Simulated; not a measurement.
In DFT-PBEsol with PAW potentials, C in the diamond structure (Fd-3m) relaxes to a = 3.554 Å. C has 4 nearest neighbours from 1.54 Å (tetrahedral).

It is gapped at this level: 4.03 eV (indirect). The valence maximum lies at Γ and the conduction minimum on the Γ–X line, 73 % of the way from Γ (6 equivalent valleys). HSE06 on the same cell gives 5.31 eV. The electron mass is 0.29, 0.29, 1.6 mₑ (principal values).

An equation-of-state fit gives a bulk modulus of 449 GPa. The relaxed-ion elastic constants in GPa are C11 = 1070, C12 = 140, C44 = 573. The elastic constants imply a Debye temperature near 2230 K. Perturbation theory gives ε∞ = 5.87.

Measured, for comparison: gap (eV) 5.48 [0 K or low temperature; as given in arXiv:1206.3780] against 4.03; HSE06 5.31; a (Å) 3.553 [static lattice; 0 K; as given in Daniel Mejia-Rodriguez, S. B. Trickey, Physical review. B. (2018), arXiv:1807.09216] against 3.554; B₀ (GPa) 455 [static lattice; 0 K; as given in Daniel Mejia-Rodriguez, S. B. Trickey, Physical review. B. (2018), arXiv:1807.09216] against 449. The calculation is for a static lattice.

The PBEsol relaxation kept the symmetry of its start.

Potentials: the earlier of the program's two PAW sets. The files were generated under PBE; for other functionals the program regenerates the frozen cores, and for LDA and PBEsol the local potential too.
